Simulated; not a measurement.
System: chalcopyrite AgGaSe2. Method: B3LYP (VWN-RPA form) (plane waves, PAW).

Run with plane-wave cutoff 460 eV, 6×6×6 k mesh, Fermi–Dirac smearing 0.01 eV, no spin polarisation, scalar-relativistic PAW data made under PBE.

Cell (measured lattice):

```
AgGaSe2
1.0
    2.99605    -2.99605     5.44150
   -2.99605     2.99605     5.44150
   -2.99605    -2.99605    -5.44150
Ga Ag Se
2 2 4
Direct
  0.50000   0.50000   0.00000
  0.25000   0.75000   0.50000
  0.00000   0.00000   0.00000
  0.75000   0.25000   0.50000
  0.87500   0.83670   0.46170
  0.16330   0.62500   0.03830
  0.37500   0.41330   0.53830
  0.58670   0.12500   0.96170
```

Q: What does this level give for the band gap?

A: 
* **band gap**: 1.77 eV (on the SCF k mesh)

Measured, for comparison: band gap 1.83 eV (temperature not stated, no zero-point or thermal correction, direct or pseudo-direct at Γ; as tabulated in Ghosh et al. (2024), arXiv:2401.16805).

Note: cell and atoms aren't relaxed at this level (largest force component 0.34 eV/Å, pressure 5.0 GPa).

Spin–orbit coupling is not included.

Static lattice: no zero-point or thermal effects.

It cost around 26 core-minutes (rough) of CPU time.

The program is a code for electronic structure.
